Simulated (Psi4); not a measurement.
# CHFO (formyl fluoride): BLYP/def2-TZVPP

Aim: the vertical ionisation energy of CHFO (formyl fluoride) at BLYP/def2-TZVPP, from 2 runs. 

The calculation is run with Psi4 1.11.

1 further run of the same task is left out (set aside as unsound or not needed).

**Experimental background.**

NIST CCCBDB quotes, for the gas: dipole moment 2.02 D.

The runs below are set against these values where they give the same quantity.

## Step 1: The structure to begin with

CHFO has 4 atoms, charge 0, and is taken as a singlet. SMILES: `O=CF`. The shape is that of a PBE0-D4/def2-TZVP optimisation.

Bond lengths: O1–C2 1.174 Å, C2–F3 1.336 Å, C2–H4 1.097 Å. Angles: O1–C2–F3 122.9°, O1–C2–H4 127.8°, F3–C2–H4 109.3°.

## Step 2: The energy at BLYP/def2-TZVPP

chfo.xyz

```xyz
4
CHFO
O     -0.889340     0.201180     0.827740
C     -0.046400     0.067520     0.021620
F      0.585200    -1.091810    -0.181820
H      0.350540     0.823120    -0.667550
```

run_ase.py

```python
import numpy as np
from ase.calculators.psi4 import Psi4
from ase.io import read

mol = read('chfo.xyz')
calc = Psi4(atoms=mol, method='blyp', basis='def2-TZVPP', memory='2200MB', num_threads=1, charge=0, multiplicity=1, label='calc')
calc.psi4.set_options({'puream': True, 'e_convergence': 1e-09, 'd_convergence': 1e-08, 'scf_type': 'pk', 'dft_radial_points': 99, 'dft_spherical_points': 590})
mol.calc = calc

print(f'energy: {mol.get_potential_energy():.6f} eV')
```

Command:

```
$ python run_ase.py
```

calc.dat, shortened:

```text
[...]
  Running in c1 symmetry.
[...]
  Nuclear repulsion =   67.665503781209736
[...]
  Multiplicity = 1
[...]
  Nalpha       = 12
  Nbeta        = 12
[...]
    Number of basis functions: 107
[...]
   @RKS iter   1:  -213.65689293198375   -1.40976e-01   6.72952e-03 ADIIS/DIIS
[...]
   @RKS iter  11:  -213.84205435642292   -1.53193e-11   6.49191e-09 DIIS
[...]
    Orbital Energies [Eh]
    ---------------------
    Doubly Occupied:
       1A    -24.327326     2A    -18.809689     3A    -10.078482
       4A     -1.159938     5A     -1.001103     6A     -0.600798
       7A     -0.514491     8A     -0.455886     9A     -0.443989
      10A     -0.364598    11A     -0.350996    12A     -0.283716
[...]
  @RKS Final Energy:  -213.84205435642292
   => Energetics <=
    Nuclear Repulsion Energy =             67.6655037812097362
    One-Electron Energy =                -428.4067780871787363
    Two-Electron Energy =                 171.7074176120144671
    DFT Exchange-Correlation Energy =     -24.8081976624683982
    Empirical Dispersion Energy =           0.0000000000000000
    VV10 Nonlocal Energy =                  0.0000000000000000
    Total Energy =                       -213.8420543564229206
[...]
 Multipole Moments:
 ------------------------------------------------------------------------------------
     Multipole            Electronic (a.u.)      Nuclear  (a.u.)        Total (a.u.)
 ------------------------------------------------------------------------------------
 L = 1.  Multiply by 2.5417464519 to convert [e a0] to [Debye]
 Dipole X            :          0.6333131           -0.2277781            0.4055349
 Dipole Y            :         -1.4364500            1.8022228            0.3657728
 Dipole Z            :         -0.1003734           -0.4500990           -0.5504724
 Magnitude           :                                                    0.7754149
[...]
```

Standard output:

```text
energy: -5818.938689 eV
```

It took 7.8 s on 1 thread of Intel Xeon 6975P-C (Granite Rapids), shared host; peak memory 0.79 GiB.

## Step 3: The doublet cation, same level

job.json

```json
{
  "schema_name": "qcschema_input",
  "schema_version": 1,
  "molecule": {
    "schema_name": "qcschema_molecule",
    "schema_version": 2,
    "symbols": ["O", "C", "F", "H"],
    "geometry": [-1.68060903, 0.3801751, 1.5642019, -0.08768329, 0.12759431, 0.04085588, 1.10586773, -2.06322188, -0.34359, 0.6624246, 1.55547137, -1.26148667],
    "molecular_charge": 1,
    "molecular_multiplicity": 2,
    "fix_symmetry": "c1",
    "fix_com": true,
    "fix_orientation": true
  },
  "driver": "energy",
  "model": {
    "method": "blyp",
    "basis": "def2-TZVPP"
  },
  "keywords": {
    "reference": "uks",
    "puream": true,
    "e_convergence": 1e-09,
    "d_convergence": 1e-08,
    "scf_type": "pk",
    "dft_radial_points": 99,
    "dft_spherical_points": 590,
    "maxiter": 100,
    "scf_properties": ["MAYER_INDICES", "DIPOLE", "MULLIKEN_CHARGES"]
  }
}
```

Command:

```
$ psi4 --qcschema job.json -n 1 --memory 2200MB
```

stdout, shortened:

```text
[...]
  Running in c1 symmetry.
[...]
  Nuclear repulsion =   67.665503844173571
[...]
  Multiplicity = 2
[...]
  Nalpha       = 12
  Nbeta        = 11
[...]
    Number of basis functions: 107
[...]
   @UKS iter   1:  -213.34135435290432    1.74562e-01   3.32757e-03 DIIS/ADIIS
[...]
   @UKS iter  13:  -213.38822173440025   -2.33058e-12   4.73236e-09 DIIS
[...]
   @S^2 Observed:                7.539019876E-01
[...]
  @UKS Final Energy:  -213.38822173440025
   => Energetics <=
    Nuclear Repulsion Energy =             67.6655038441735712
    One-Electron Energy =                -419.8098236132525471
    Two-Electron Energy =                 163.1766821369213858
    DFT Exchange-Correlation Energy =     -24.4205841022426959
    Empirical Dispersion Energy =           0.0000000000000000
    VV10 Nonlocal Energy =                  0.0000000000000000
    Total Energy =                       -213.3882217344002470
[...]
 Multipole Moments:
 ------------------------------------------------------------------------------------
     Multipole            Electronic (a.u.)      Nuclear  (a.u.)        Total (a.u.)
 ------------------------------------------------------------------------------------
 L = 1.  Multiply by 2.5417464519 to convert [e a0] to [Debye]
 Dipole X            :          3.2630465           -3.3557378           -0.0926913
 Dipole Y            :         13.5858159          -13.2065589            0.3792570
 Dipole Z            :         -8.4541865            8.4049538           -0.0492327
 Magnitude           :                                                    0.3935117
[...]
  Mulliken Charges: (a.u.)
   Center  Symbol    Alpha    Beta     Spin     Total
       1     O     4.26022  3.46334  0.79688  0.27645
       2     C     2.79235  2.81954 -0.02720  0.38811
       3     F     4.53183  4.41354  0.11830  0.05463
       4     H     0.41560  0.30358  0.11202  0.28081
   Total alpha = 12.00000, Total beta = 11.00000, Total charge =  1.00000
  Mayer Bond Indices:
  Total Bond Index:
  Irrep: 1 Size: 4 x 4
[...]
```

The result, in JSON:

```text
{
 "driver": "energy",
 "model": {
  "method": "blyp",
  "basis": "def2-TZVPP"
 },
 "success": true,
 "return_result": -213.38822173440025,
 "properties": {
  "calcinfo_nbasis": 107,
  "calcinfo_nmo": 107,
  "calcinfo_nalpha": 12,
  "calcinfo_nbeta": 11,
  "calcinfo_natom": 4,
  "nuclear_repulsion_energy": 67.66550384417357,
  "return_energy": -213.38822173440025,
  "scf_one_electron_energy": -419.80982361325255,
  "scf_two_electron_energy": 163.1766821369214,
  "scf_xc_energy": -24.420584102242696,
  "scf_dipole_moment": [-0.09269130055936792, 0.37925703949370515, -0.04923271800773499],
  "scf_total_energy": -213.38822173440025,
  "scf_iterations": 13
 }
}
```

Wall time 13 s (1 thread of Intel Xeon 6975P-C (Granite Rapids), shared host); peak memory 0.78 GiB.

## Step 4: Summary of results

Level: BLYP/def2-TZVPP.

```
                                          quantity          value
                        singlet CHFO: total energy  -213.84205 Eh
                       singlet CHFO: dipole moment         1.97 D
                         singlet CHFO: HOMO energy       -7.72 eV
                         singlet CHFO: LUMO energy       -2.02 eV
                       singlet CHFO: HOMO–LUMO gap        5.70 eV
                      doublet cation: total energy  -213.38822 Eh
doublet cation: HOMO energy (highest over α and β)      -18.51 eV
 doublet cation: LUMO energy (lowest over α and β)      -16.97 eV
                              doublet cation: ⟨S²⟩          0.754
vertical ionisation energy (to the doublet cation)      12.349 eV
```

Removing an electron at fixed nuclei costs 12.35 eV (285 kcal/mol). The negative HOMO energy of the first species, 7.72 eV, lies 4.63 eV below that difference. At BLYP/def2-TZVPP: The measured dipole moment is 2.02 D (NIST CCCBDB); the computed value is 0.05 D (2.4 %) too low.
